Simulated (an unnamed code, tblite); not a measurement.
**The cluster WSe2: a ladder of methods and basis sets**

Aim: run the singlet of the cluster WSe2 at one geometry on many levels, and compare frontier levels, spin and run time.

Method: as each input shows; program: unnamed code, Gaussian basis.

The runs, in order: GFN1-xTB, GFN2-xTB, PBE-D4/def2-TZVP, r2SCAN-D4/def2-TZVP, LDA/def2-TZVP, LC-ωPBE/def2-TZVP, revPBE-D4/def2-TZVP, PBE-QIDH/def2-TZVP, r2SCANh-D4/def2-TZVP, PBE-D4/def2-SVP, PBE0-D4/def2-SVP, PBE0-D4/def2-TZVPD, PBE-D4/def2-TZVPD, r2SCAN-D4/def2-TZVPD, CCSD(T)/def2-TZVPP, MP2/def2-TZVP, RPA/def2-TZVP.

## 1. The structure

The geometry is that of the singlet, from an earlier relaxation (PBE-D4/def2-TZVP). At that level it is the lowest of the isomers that a small search found.

3 atoms, charge 0, spin multiplicity 1.

Bond lengths: W1–Se2 2.238 Å, W1–Se3 2.238 Å. Angles: Se2–W1–Se3 108.0°.

W takes a core potential in the def2 sets. No spin-orbit coupling is included.

PBE0-D4/def2-TZVP was run before; its log isn't repeated, and its numbers join the tables.

## 2. GFN1-xTB

Tight binding, by tblite at 300 K electronic temperature and without a spin-polarisation term:

```python
tblite.interface.Calculator('GFN1-xTB', numbers, positions, charge=0, uhf=0).singlepoint()
```

Energy -241.6804 eV, HOMO -9.24 eV, LUMO -9.07 eV.

## 3. GFN2-xTB

Tight binding, by tblite at 300 K electronic temperature and without a spin-polarisation term:

```python
tblite.interface.Calculator('GFN2-xTB', numbers, positions, charge=0, uhf=0).singlepoint()
```

Energy -239.7477 eV, HOMO -10.70 eV, LUMO -10.49 eV.

## 4. PBE-D4/def2-TZVP

start.molden holds the orbitals of an earlier run on this state, given as this run's starting guess.

Contents of in.yaml:

```yaml
crystal:
  periodic: [false, false, false]
  atoms:
    - {symbol: W, position_ang: [0.655948, -0.503329, -0.290459]}
    - {symbol: Se, position_ang: [-1.112669, -1.200662, 0.889460]}
    - {symbol: Se, position_ang: [0.456721, 1.703991, -0.599002]}
basis:
  gaussian: {orbitals: def2-TZVP, initial_orbitals: start.molden}
hamiltonian: {xc: pbe, dispersion: d4}
scf: {omitted_lower_state_checks: [starts]}
output: {orbitals: {seedname: orbitals}}
```

On the command line:

```
> dft run in.yaml --threads 4 --pin off --events-out ev --progress --plain --max-ram 3916MiB
```

Output:

```text
Functional definition: PBE
  name "PBE"
  cite "Perdew, Burke & Ernzerhof, Phys. Rev. Lett. 77, 3865 (1996) doi:10.1103/PhysRevLett.77.3865"
  parent pbe
  parameter kappa = 0.804
  parameter beta = 0.06672455060314922
  exchange = pbe_x(kappa = kappa, mu = beta*pi^2/3)
  correlation = pbe_c(beta = beta)
these checks for a lower state are left out or cut short: starts
1098 factors; their error is unknown
mean field evaluation 1: about -132507.0215 eV, gradient 1.2e1 eV
mean field evaluation 2: about -132507.1514 eV, gradient 2.1e-1 eV
mean field evaluation 4: about -132507.1062 eV, gradient 9.2e-2 eV
mean field -132507.10617660 eV, -4869.5463354474 hartree, gradient 1.5e-5 eV, S^2 0.000000; 0 other end points of the search recorded, 0 dependent functions left out
reference -132507.10620899 eV, -4869.5463366380 hartree; 41, 41 occupied and 95, 95 virtual orbitals, 1098 factors
Total energy: -132507.22490887 eV, -4869.5506987781 hartree
Checks for a lower state left out: starts
```

Wall time 0.55 s (4 threads of AMD EPYC 9R45, shared host).

Report: HOMO -4.85 eV, LUMO -4.44 eV.

## 5. r2SCAN-D4/def2-TZVP

Changes to in.yaml since step 4:

```diff
@@ -8,3 +8,3 @@
   gaussian: {orbitals: def2-TZVP, initial_orbitals: start.molden}
-hamiltonian: {xc: pbe, dispersion: d4}
+hamiltonian: {xc: r2scan, dispersion: d4}
 scf: {omitted_lower_state_checks: [starts]}
```

Same command.

Output:

```text
Functional definition: r2SCAN
  name "r2SCAN"
  cite "Furness, Kaplan, Ning, Perdew & Sun, J. Phys. Chem. Lett. 11, 8208 (2020) doi:10.1021/acs.jpclett.0c02405"
  cite "Furness, Kaplan, Ning, Perdew & Sun, J. Phys. Chem. Lett. 11, 9248 (2020) doi:10.1021/acs.jpclett.0c03077"
  parent r2scan
  parameter k0 = 0.174
  parameter k1 = 0.065
  parameter a1 = 4.9479
  exchange = r2scan_x(k0 = k0, k1 = k1, a1 = a1)
  correlation = r2scan_c
these checks for a lower state are left out or cut short: starts
1098 factors; their error is unknown
mean field evaluation 1: about -132525.5078 eV, gradient 8.8e0 eV
mean field evaluation 2: about -132525.5697 eV, gradient 1.3e-1 eV
mean field evaluation 4: about -132525.5161 eV, gradient 7.1e-3 eV
mean field evaluation 8: about -132525.5161 eV, gradient 2.8e-5 eV
mean field -132525.51607513 eV, -4870.2228867398 hartree, gradient 2.8e-5 eV, S^2 0.000000; 0 other end points of the search recorded, 0 dependent functions left out
reference -132525.51608472 eV, -4870.2228870922 hartree; 41, 41 occupied and 95, 95 virtual orbitals, 1098 factors
Total energy: -132525.53729439 eV, -4870.2236665333 hartree
Checks for a lower state left out: starts
```

Run time: 1.2 s. Hardware: 4 threads of AMD EPYC 9R45, shared host.

Report: HOMO -5.08 eV, LUMO -4.37 eV.

## 6. LDA/def2-TZVP

Changes to in.yaml since step 5:

```diff
@@ -8,3 +8,3 @@
   gaussian: {orbitals: def2-TZVP, initial_orbitals: start.molden}
-hamiltonian: {xc: r2scan, dispersion: d4}
+hamiltonian: {xc: lda}
 scf: {omitted_lower_state_checks: [starts]}
```

The command is unchanged.

Output:

```text
Functional definition: SPW92
  name "SPW92"
  cite "Dirac, Proc. Camb. Phil. Soc. 26, 376 (1930) doi:10.1017/S0305004100016108"
  cite "Slater, Phys. Rev. 81, 385 (1951) doi:10.1103/PhysRev.81.385"
  cite "Perdew & Wang, Phys. Rev. B 45, 13244 (1992) doi:10.1103/PhysRevB.45.13244"
  exchange = slater_x
  correlation = pw_c
these checks for a lower state are left out or cut short: starts
1098 factors; their error is unknown
mean field evaluation 1: about -132336.4467 eV, gradient 3.0e1 eV
mean field evaluation 2: about -132336.7357 eV, gradient 5.9e-1 eV
mean field evaluation 4: about -132336.6988 eV, gradient 9.2e-2 eV
mean field evaluation 8: about -132336.6988 eV, gradient 1.0e-5 eV
mean field -132336.69877416 eV, -4863.2839789142 hartree, gradient 1.0e-5 eV, S^2 0.000000; 0 other end points of the search recorded, 0 dependent functions left out
reference -132336.69880467 eV, -4863.2839800354 hartree; 41, 41 occupied and 95, 95 virtual orbitals, 1098 factors
Total energy: -132336.69880467 eV, -4863.2839800354 hartree
Checks for a lower state left out: starts
```

Wall time 0.4 s (4 threads of AMD EPYC 9R45, shared host).

HOMO -5.04 eV, LUMO -4.68 eV.

## 7. LC-ωPBE/def2-TZVP

Changes to in.yaml since step 6:

```diff
@@ -8,3 +8,3 @@
   gaussian: {orbitals: def2-TZVP, initial_orbitals: start.molden}
-hamiltonian: {xc: lda}
+hamiltonian: {xc: {name: LC-wPBE}}
 scf: {omitted_lower_state_checks: [starts]}
```

Same command.

Output, shortened:

```text
Functional definition: LC-wPBE
  name "LC-wPBE"
  cite "Vydrov & Scuseria, J. Chem. Phys. 125, 234109 (2006) doi:10.1063/1.2409292"
  cite "Heyd & Scuseria, J. Chem. Phys. 120, 7274 (2004) doi:10.1063/1.1668634"
  cite "Ernzerhof & Perdew, J. Chem. Phys. 109, 3313 (1998) doi:10.1063/1.476928"
  cite "Perdew, Burke & Ernzerhof, Phys. Rev. Lett. 77, 3865 (1996) doi:10.1103/PhysRevLett.77.3865"
  parent pbe
[...]
1098 factors; their error is unknown
263 factors; integrals over basis functions are off by at most 6.5e-5 eV
[...]
mean field -132506.25277996 eV, -4869.5149736995 hartree, gradient 7.2e-5 eV, S^2 0.000000; 0 other end points of the search recorded, 0 dependent functions left out
reference -132506.25277996 eV, -4869.5149736997 hartree; 41, 41 occupied and 95, 95 virtual orbitals, 1098 factors
Total energy: -132506.25277996 eV, -4869.5149736997 hartree
Checks for a lower state left out: starts
```

Wall time 1.8 s (4 threads of AMD EPYC 9R45, shared host).

Report: HOMO -8.79 eV, LUMO -1.69 eV.

## 8. revPBE-D4/def2-TZVP

Changes to in.yaml since step 7:

```diff
@@ -8,3 +8,3 @@
   gaussian: {orbitals: def2-TZVP, initial_orbitals: start.molden}
-hamiltonian: {xc: {name: LC-wPBE}}
+hamiltonian: {xc: {name: revPBE}, dispersion: d4}
 scf: {omitted_lower_state_checks: [starts]}
```

Launched as before.

Output:

```text
Functional definition: revPBE
  name "revPBE"
  cite "Zhang & Yang, Phys. Rev. Lett. 80, 890 (1998) doi:10.1103/PhysRevLett.80.890"
  cite "Perdew, Burke & Ernzerhof, Phys. Rev. Lett. 77, 3865 (1996) doi:10.1103/PhysRevLett.77.3865"
  parameter kappa = 1.245
  parameter beta = 0.06672455060314922
  exchange = pbe_x(kappa = kappa, mu = beta*pi^2/3)
  correlation = pbe_c(beta = beta)
these checks for a lower state are left out or cut short: starts
1098 factors; their error is unknown
mean field evaluation 1: about -132516.6226 eV, gradient 1.1e1 eV
mean field evaluation 2: about -132516.7334 eV, gradient 1.8e-1 eV
mean field evaluation 4: about -132516.6877 eV, gradient 9.4e-2 eV
mean field -132516.68773440 eV, -4869.8984512022 hartree, gradient 1.5e-5 eV, S^2 0.000000; 0 other end points of the search recorded, 0 dependent functions left out
reference -132516.68777495 eV, -4869.8984526922 hartree; 41, 41 occupied and 95, 95 virtual orbitals, 1098 factors
Total energy: -132516.90025334 eV, -4869.9062611292 hartree
Checks for a lower state left out: starts
```

It took 0.6 s on 4 threads of AMD EPYC 9R45, shared host.

HOMO -4.78 eV, LUMO -4.35 eV.

## 9. PBE-QIDH/def2-TZVP

Changes to in.yaml since step 8:

```diff
@@ -8,4 +8,3 @@
   gaussian: {orbitals: def2-TZVP, initial_orbitals: start.molden}
-hamiltonian: {xc: {name: revPBE}, dispersion: d4}
+hamiltonian: {xc: {name: PBE-QIDH}}
 scf: {omitted_lower_state_checks: [starts]}
-output: {orbitals: {seedname: orbitals}}
```

Launched as before.

Output, shortened:

```text
Functional definition: PBE-QIDH
  name "PBE-QIDH"
  cite "Brémond, Sancho-García, Pérez-Jiménez & Adamo, J. Chem. Phys. 141, 031101 (2014) doi:10.1063/1.4890314"
  cite "Perdew, Burke & Ernzerhof, Phys. Rev. Lett. 77, 3865 (1996) doi:10.1103/PhysRevLett.77.3865"
[...]
1026 factors; integrals over basis functions are off by at most 1.2e-3 eV
[...]
mean field -132478.68936809 eV, -4868.5020369965 hartree, gradient 2.1e-6 eV, S^2 0.000000; 0 other end points of the search recorded, 0 dependent functions left out; unrestricted orbitals would lower it
18 core orbitals not correlated: weight in the atoms' cores, before any rotation towards them, 1.000 or more for the frozen orbitals, at most 0.000 for the correlated occupied ones
reference -132478.68937789 eV, -4868.5020373568 hartree; 23, 23 occupied and 95, 95 virtual orbitals, 1026 factors
second order -29.70242476 eV of doubles, -0.00000000 eV of singles
Total energy: -132488.59018615 eV, -4868.8658853491 hartree
Checks for a lower state left out: starts
```

It took 2 s on 4 threads of AMD EPYC 9R45, shared host.

 Doubts: restricted state is unstable towards broken spin symmetry.

## 10. r2SCANh-D4/def2-TZVP

Changes to in.yaml since step 9:

```diff
@@ -8,3 +8,4 @@
   gaussian: {orbitals: def2-TZVP, initial_orbitals: start.molden}
-hamiltonian: {xc: {name: PBE-QIDH}}
+hamiltonian: {xc: {name: r2SCANh}, dispersion: d4}
 scf: {omitted_lower_state_checks: [starts]}
+output: {orbitals: {seedname: orbitals}}
```

The command is unchanged.

Output, shortened:

```text
Functional definition: r2SCANh
  name "r2SCANh"
  cite "Bursch, Neugebauer, Ehlert & Grimme, J. Chem. Phys. 156, 134105 (2022) doi:10.1063/5.0086040"
  cite "Furness, Kaplan, Ning, Perdew & Sun, J. Phys. Chem. Lett. 11, 8208 (2020) doi:10.1021/acs.jpclett.0c02405"
  cite "Furness, Kaplan, Ning, Perdew & Sun, J. Phys. Chem. Lett. 11, 9248 (2020) doi:10.1021/acs.jpclett.0c03077"
  parent r2scan
[...]
1104 factors; their error is unknown
[...]
mean field -132524.53466914 eV, -4870.1868207351 hartree, gradient 2.9e-5 eV, S^2 0.000000; 0 other end points of the search recorded, 0 dependent functions left out
reference -132524.53467794 eV, -4870.1868210583 hartree; 41, 41 occupied and 95, 95 virtual orbitals, 1104 factors
Total energy: -132524.55971184 eV, -4870.1877410371 hartree
Checks for a lower state left out: starts
```

Run time: 1.4 s. Hardware: 4 threads of AMD EPYC 9R45, shared host.

From the report: HOMO -5.52 eV, LUMO -4.09 eV.

## 11. PBE-D4/def2-SVP

Changes to in.yaml since step 10:

```diff
@@ -7,4 +7,4 @@
 basis:
-  gaussian: {orbitals: def2-TZVP, initial_orbitals: start.molden}
-hamiltonian: {xc: {name: r2SCANh}, dispersion: d4}
+  gaussian: {orbitals: def2-SVP, initial_orbitals: start.molden}
+hamiltonian: {xc: pbe, dispersion: d4}
 scf: {omitted_lower_state_checks: [starts]}
```

The command is unchanged.

Output:

```text
Functional definition: PBE
  name "PBE"
  cite "Perdew, Burke & Ernzerhof, Phys. Rev. Lett. 77, 3865 (1996) doi:10.1103/PhysRevLett.77.3865"
  parent pbe
  parameter kappa = 0.804
  parameter beta = 0.06672455060314922
  exchange = pbe_x(kappa = kappa, mu = beta*pi^2/3)
  correlation = pbe_c(beta = beta)
these checks for a lower state are left out or cut short: starts
999 factors; their error is unknown
mean field evaluation 1: about -132490.7574 eV, gradient 2.6e1 eV
mean field evaluation 2: about -132491.0302 eV, gradient 5.6e-1 eV
mean field evaluation 4: about -132490.8376 eV, gradient 1.6e-1 eV
mean field evaluation 8: about -132490.8377 eV, gradient 9.1e-6 eV
mean field -132490.83766101 eV, -4868.9484785269 hartree, gradient 9.1e-6 eV, S^2 0.000000; 0 other end points of the search recorded, 0 dependent functions left out
reference -132490.83769524 eV, -4868.9484797847 hartree; 41, 41 occupied and 55, 55 virtual orbitals, 999 factors
Total energy: -132490.95639511 eV, -4868.9528419247 hartree
Checks for a lower state left out: starts
```

Run time: 0.45 s. Hardware: 4 threads of AMD EPYC 9R45, shared host.

Report: HOMO -4.79 eV, LUMO -4.38 eV.

(Part 1 of 2 ends here.)
